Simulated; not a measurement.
# Work function of the (110) face of fcc Pt: levels of theory against measurement

Reference value: 5.53 ± 0.1 eV (measured, temperature not stated, sources range from 5.40 to 5.53; as tabulated in Patra et al. (2017), arXiv:1702.08515).

| level (code) | value (eV) |
|---|---|
| LDA | 5.63 |
| PBE | 5.28 |
| PBEsol | ? |

Q: Complete the blanks.

A: 
- PBEsol, value (eV): 5.37

Differences against the reference: LDA +0.100 eV, PBE -0.25 eV, PBEsol -0.16 eV.

With a margin of 0.13 eV (twice that across the reference) picked here for doubts on the reference and the settings, and for temperature and zero-point motion, these levels can't be ranked. Within 0.3 eV: LDA, PBE, PBEsol.

Density-functional levels without +SOC have no spin–orbit coupling. Computed faces are unreconstructed. Each level is taken at its own relaxed cell. The program's density-functional and Hartree–Fock values are scalar-relativistic unless marked +SOC, with PAW data made under PBE.

Differences are worked out from the printed values.
